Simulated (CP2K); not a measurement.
**B3LYP/cc-pVDZ run of C2H7N (dimethylamine)**

What is the energy change on altering one bond length of C2H7N (dimethylamine) at B3LYP/cc-pVDZ? 

The results are computed with CP2K 2026.2.

**What was measured.**

From NIST CCCBDB, for the gas: dipole moment 1.03 D.

The runs below are set against these values where they give the same quantity.

## Step 1: The molecule

C2H7N has 10 atoms, charge 0, and is taken as a singlet. As SMILES, `CNC`. The shape is that of a PBE0-D4/def2-TZVP optimisation.

Bond lengths: C1–N2 1.445 Å, N2–C3 1.445 Å, C1–H4 1.092 Å, C1–H5 1.094 Å, C1–H6 1.104 Å, N2–H7 1.011 Å, C3–H8 1.094 Å, C3–H9 1.092 Å, C3–H10 1.104 Å. Some angles: C1–N2–C3 112.8°, C1–N2–H7 109.8°, C3–N2–H7 109.8°, N2–C1–H4 110.0°, N2–C1–H5 109.4°, N2–C1–H6 114.0°, N2–C3–H8 109.4°, N2–C3–H9 110.0°, N2–C3–H10 114.0°, H4–C1–H5 107.5°.

## Step 2: A single-point energy at B3LYP/cc-pVDZ

Contents of qs.inp:

```
&GLOBAL
   PROJECT qs
   RUN_TYPE ENERGY
   PRINT_LEVEL MEDIUM
&END GLOBAL

&FORCE_EVAL
   METHOD QUICKSTEP
   &DFT
      BASIS_SET_FILE_NAME ./cc_pvdz.basis
      POTENTIAL_FILE_NAME POTENTIAL
      &QS
         METHOD GAPW
         EPS_DEFAULT 1.0E-10
      &END QS
      &MGRID
         CUTOFF 280
         REL_CUTOFF 50
         NGRIDS 4
      &END MGRID
      &POISSON
         PERIODIC NONE
         POISSON_SOLVER MULTIPOLE
      &END POISSON
      &SCF
         SCF_GUESS ATOMIC
         EPS_SCF 1.0E-07
         MAX_SCF 100
         ADDED_MOS 3
         &DIAGONALIZATION
            ALGORITHM STANDARD
         &END DIAGONALIZATION
         &MIXING
            METHOD DIRECT_P_MIXING
            ALPHA 0.4
         &END MIXING
      &END SCF
      &XC
         &XC_FUNCTIONAL
            &HYB_GGA_XC_B3LYP
            &END HYB_GGA_XC_B3LYP
         &END XC_FUNCTIONAL
         &HF
            FRACTION 0.2
            &SCREENING
               EPS_SCHWARZ 1.0E-10
            &END SCREENING
            &MEMORY
               MAX_MEMORY 1050
            &END MEMORY
         &END HF
      &END XC
      &PRINT
         &MOMENTS
            PERIODIC F
            REFERENCE COM
            MAX_MOMENT 1
         &END MOMENTS
         &MO ON
            ENERGIES T
            OCCUPATION_NUMBERS T
            NDIGITS 6
            &EACH
               QS_SCF 0
            &END EACH
            ADD_LAST NUMERIC
         &END MO
         &LOWDIN ON
         &END LOWDIN
         &HIRSHFELD OFF
         &END HIRSHFELD
         &MO_MOLDEN ON
            NDIGITS 8
         &END MO_MOLDEN
      &END PRINT
   &END DFT
   &SUBSYS
      &CELL
         ABC 10.5 9.6 10.1
         PERIODIC NONE
      &END CELL
      &COORD
         C     -0.856700     0.407300    -0.748800
         N     -0.459900    -0.174400     0.512500
         C      0.945800    -0.503900     0.558500
         H     -1.910600     0.690500    -0.714000
         H     -0.740700    -0.334800    -1.544500
         H     -0.268400     1.295100    -1.038900
         H     -0.689100     0.456900     1.268600
         H      1.158300    -1.294800    -0.167100
         H      1.207400    -0.885700     1.547500
         H      1.613700     0.343700     0.326200
      &END COORD
      &TOPOLOGY
         &CENTER_COORDINATES
         &END CENTER_COORDINATES
      &END TOPOLOGY
      &KIND C
         BASIS_SET cc-pVDZ
         POTENTIAL ALL
         LEBEDEV_GRID 194
         RADIAL_GRID 100
      &END KIND
      &KIND N
         BASIS_SET cc-pVDZ
         POTENTIAL ALL
         LEBEDEV_GRID 194
         RADIAL_GRID 100
      &END KIND
      &KIND H
         BASIS_SET cc-pVDZ
         POTENTIAL ALL
         LEBEDEV_GRID 194
         RADIAL_GRID 100
      &END KIND
   &END SUBSYS
&END FORCE_EVAL
```

Started as:

```sh
$ OMP_NUM_THREADS=1 cp2k.psmp -i qs.inp > qs.out 2>&1
```

Standard output:

```text
CP2K| version string:                                       CP2K version 2026.2
[...]
 GLOBAL| Method name                                                        CP2K
[...]
 GLOBAL| Run type                                                         ENERGY
[...]
 DFT| Spin restricted Kohn-Sham (RKS) calculation                            RKS
 DFT| Multiplicity                                                             1
[...]
 DFT| Charge                                                                   0
[...]
 FUNCTIONAL| HYB_GGA_XC_B3LYP:
[...]
 QS| Method:                                                                GAPW
[...]
 QS| Density cutoff [a.u.]:                                                140.0
[...]
 QS| Relative density cutoff [a.u.]:                                        25.0
[...]
                             - Atoms:                                         10
[...]
                             - Spherical basis functions:                     77
[...]
 Number of electrons:                                                         26
[...]
     1 P_Mix/Diag. 0.40E+00    4.2     0.95494177      -135.6842982755 -1.36E+02
[...]
    15 DIIS/Diag.  0.67E-07    1.4     0.00000007      -135.1657075144 -8.53E-14
  *** SCF run converged in    15 steps ***
[...]
  Overlap energy of the core charge distribution:               0.00000472389816
  Self energy of the core charge distribution:               -115.89838769337275
  Core Hamiltonian energy:                                    -18.29720046176896
  Hartree energy:                                              43.88473037226100
  Exchange-correlation energy:                                 -7.24724777478135
  Hartree-Fock Exchange energy:                                -3.89760261633335
[...]
                     Mulliken Population Analysis
 #  Atom  Element  Kind  Atomic population                           Net charge
       1     C        1          5.947430                              0.052570
       2     N        2          7.214066                             -0.214066
       3     C        1          5.947414                              0.052586
       4     H        3          0.988580                              0.011420
       5     H        3          0.981029                              0.018971
       6     H        3          1.010546                             -0.010546
       7     H        3          0.930532                              0.069468
       8     H        3          0.981006                              0.018994
       9     H        3          0.988695                              0.011305
      10     H        3          1.010702                             -0.010702
 # Total charge                             26.000000                  0.000000
[...]
  Dipole moment [Debye]
    X=  0.2681053E+00 Y=  0.7666066E+00 Z=  0.1620493E+00  Total=      0.8281462
 ENERGY| Total FORCE_EVAL ( QS ) energy [hartree]           -135.165707514386639
[...]
```

It took 25 s on 1 thread of Arm Neoverse V1, shared host; peak memory 0.6 GiB.

## Step 3: The distorted shape

Contents of calc.inp:

```
&GLOBAL
  PROJECT calc
  RUN_TYPE ENERGY
  PRINT_LEVEL MEDIUM
&END GLOBAL

&FORCE_EVAL
  METHOD QUICKSTEP
  &DFT
    BASIS_SET_FILE_NAME ./cc_pvdz.basis
    POTENTIAL_FILE_NAME POTENTIAL
    &QS
      METHOD GAPW
      EPS_DEFAULT 1.0E-10
    &END QS
    &MGRID
      CUTOFF 280
      REL_CUTOFF 50
      NGRIDS 4
    &END MGRID
    ! cluster boundary conditions
    &POISSON
      PERIODIC NONE
      POISSON_SOLVER MULTIPOLE
    &END POISSON
    ! self-consistent field
    &SCF
      SCF_GUESS ATOMIC
      EPS_SCF 1.0E-07
      MAX_SCF 100
      ADDED_MOS 10
      &DIAGONALIZATION
        ALGORITHM STANDARD
      &END DIAGONALIZATION
      &MIXING
        METHOD DIRECT_P_MIXING
        ALPHA 0.4
      &END MIXING
    &END SCF
    &XC
      &XC_FUNCTIONAL
        &HYB_GGA_XC_B3LYP
        &END HYB_GGA_XC_B3LYP
      &END XC_FUNCTIONAL
      ! exact exchange
      &HF
        FRACTION 0.2
        &SCREENING
          EPS_SCHWARZ 1.0E-10
        &END SCREENING
        &MEMORY
          MAX_MEMORY 1050
        &END MEMORY
      &END HF
    &END XC
    &PRINT
      &MOMENTS
        PERIODIC F
        REFERENCE COM
        MAX_MOMENT 1
      &END MOMENTS
      &MO ON
        ENERGIES T
        OCCUPATION_NUMBERS T
        NDIGITS 6
        &EACH
          QS_SCF 0
        &END EACH
        ADD_LAST NUMERIC
      &END MO
      &LOWDIN ON
      &END LOWDIN
      &HIRSHFELD OFF
      &END HIRSHFELD
      &MO_MOLDEN ON
        NDIGITS 8
      &END MO_MOLDEN
    &END PRINT
  &END DFT
  ! structure
  &SUBSYS
    ! box in angstrom
    &CELL
      ABC 10.9 9.6 10.1
      PERIODIC NONE
    &END CELL
    &COORD
      C     -1.190667    -0.016522    -0.632644
      N     -0.793867    -0.598222     0.628656
      C      0.611833    -0.927722     0.674656
      H     -2.244567     0.266678    -0.597844
      H     -1.074667    -0.758622    -1.428344
      H     -0.602367     0.871278    -0.922744
      H     -1.023067     0.033078     1.384756
      H      0.824333    -1.718622    -0.050944
      H      0.873433    -1.309522     1.663656
      H      1.613700     0.343700     0.326200
    &END COORD
    &TOPOLOGY
      &CENTER_COORDINATES
      &END CENTER_COORDINATES
    &END TOPOLOGY
    &KIND C
      BASIS_SET cc-pVDZ
      POTENTIAL ALL
      LEBEDEV_GRID 194
      RADIAL_GRID 100
    &END KIND
    &KIND N
      BASIS_SET cc-pVDZ
      POTENTIAL ALL
      LEBEDEV_GRID 194
      RADIAL_GRID 100
    &END KIND
    &KIND H
      BASIS_SET cc-pVDZ
      POTENTIAL ALL
      LEBEDEV_GRID 194
      RADIAL_GRID 100
    &END KIND
  &END SUBSYS
&END FORCE_EVAL
```

Started as:

```sh
$ OMP_NUM_THREADS=1 cp2k.psmp -i calc.inp -o calc.out
```

Standard output, shortened:

```text
CP2K| version string:                                       CP2K version 2026.2
[...]
 GLOBAL| Method name                                                        CP2K
[...]
 GLOBAL| Run type                                                         ENERGY
[...]
 DFT| Spin restricted Kohn-Sham (RKS) calculation                            RKS
 DFT| Multiplicity                                                             1
[...]
 DFT| Charge                                                                   0
[...]
 FUNCTIONAL| HYB_GGA_XC_B3LYP:
[...]
 QS| Method:                                                                GAPW
[...]
 QS| Density cutoff [a.u.]:                                                140.0
[...]
 QS| Relative density cutoff [a.u.]:                                        25.0
[...]
                             - Atoms:                                         10
[...]
                             - Spherical basis functions:                     77
[...]
 Number of electrons:                                                         26
[...]
     1 P_Mix/Diag. 0.40E+00    4.3     0.95678634      -135.5110002018 -1.36E+02
[...]
    16 DIIS/Diag.  0.32E-07    1.5     0.00000002      -135.1044985125  2.27E-13
  *** SCF run converged in    16 steps ***
[...]
  Overlap energy of the core charge distribution:               0.00000411155406
  Self energy of the core charge distribution:               -115.89838769337275
  Core Hamiltonian energy:                                    -18.62621126201321
  Hartree energy:                                              44.15872724290158
  Exchange-correlation energy:                                 -7.14118206872099
  Hartree-Fock Exchange energy:                                -3.86507845254306
[...]
                     Mulliken Population Analysis
 #  Atom  Element  Kind  Atomic population                           Net charge
       1     C        1          5.941031                              0.058969
       2     N        2          7.173889                             -0.173889
       3     C        1          6.003663                             -0.003663
       4     H        3          0.985589                              0.014411
[...]
  Dipole moment [Debye]
    X= -0.8715095E+00 Y=  0.8774817E-01 Z=  0.2514080E+00  Total=      0.9112818
 ENERGY| Total FORCE_EVAL ( QS ) energy [hartree]           -135.104498512522753
[...]
```

Run time: 28 s. Hardware: 1 thread of Arm Neoverse V1, shared host; peak memory 0.65 GiB.

## Step 4: Summary of results

At B3LYP/cc-pVDZ:

| quantity | value |
| --- | --- |
| first shape: total energy | -135.16571 Eh |
| first shape: dipole moment | 0.83 D |
| first shape: HOMO energy | -5.85 eV |
| first shape: LUMO energy | 1.64 eV |
| first shape: HOMO–LUMO gap | 7.48 eV |
| distorted shape: total energy | -135.10450 Eh |
| distorted shape: dipole moment | 0.91 D |
| distorted shape: HOMO energy | -6.17 eV |
| distorted shape: LUMO energy | 0.25 eV |
| distorted shape: HOMO–LUMO gap | 6.41 eV |
| energy change with the C3–H10 bond stretched from 1.104 to 1.656 Å | 1.666 eV |

In words: With the C3–H10 bond stretched from 1.104 to 1.656 Å the energy rises by 1.67 eV (161 kJ/mol). The first shape isn't relaxed at this level, so the change isn't measured from a minimum. Experiment gives 1.03 D for the dipole moment (NIST CCCBDB), so the computed value is 0.20 D (20 %) too low.
